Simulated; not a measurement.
**Band gap of GaS (P6₃/mmc, No. 194): levels of theory against measurement**

Reference value: 2.5 eV (measured, temperature not stated, no zero-point or thermal correction, compiled measured gap; kind and temperature not stated; as tabulated in Kothakonda et al. (2022), arXiv:2208.02841).

Question: What do LDA, PBEsol, dielectric-dependent PBEsol hybrid, HSE06, PBE0 give, and how far is each from the reference?

Answer: 
```csv
level (code),value (eV),cell (Å³/atom),difference (eV)
LDA,1.37 (indirect),20.63,-1.13
PBEsol,1.73 (indirect),22.08,-0.77
dielectric-dependent PBEsol hybrid,2.65 (indirect),22.10,+0.15
HSE06,2.91 (indirect),24.28,+0.41
PBE0,3.25 (indirect),22.10,+0.75
```

Of the ranked levels dielectric-dependent PBEsol hybrid (+0.15 eV) comes nearest, each taken at the cell listed. The hybrids' order isn't due to the functional alone: HSE06 was run in a much looser cell (24.28 Å³/atom) than the other two (22.10 Å³/atom), and the gap of this layered crystal depends on the layer spacing. Once the reference is moved by up to 0.18 eV (a margin picked here for doubts on the reference and the settings, and for temperature and zero-point motion) and values within 0.03 eV count as equal, the farthest can be LDA (-1.13 eV) or PBE0 (+0.75 eV).

Density-functional gaps are differences of (generalised) Kohn–Sham levels of a static lattice; semilocal ones lie below quasiparticle gaps as a rule. Measured gaps hold zero-point and thermal shifts unless a correction is named. Levels without +SOC have no spin–orbit coupling; where heavier elements are present it shifts gaps, mostly down, and can invert bands.  The dielectric-dependent PBEsol hybrid took an exact-exchange fraction of 0.161 (1/ε∞ as computed). LDA: LDA has no dispersion term either, though it tends to give short spacings of layers, chains or molecules. PBEsol, dielectric-dependent PBEsol hybrid, HSE06, PBE0: the cell comes from a level without a dispersion term, which matters for the spacing of layers, chains or molecules. Values are at the level's own equilibrium cell; dielectric-dependent PBEsol hybrid at the PBEsol cell; PBE0 at the PBEsol cell. Cutoffs and k meshes differ between the levels. The program's density-functional and Hartree–Fock values are scalar-relativistic unless marked +SOC, with PAW data made under PBE.

Differences are worked out from the printed values.

The program is an electronic-structure code.
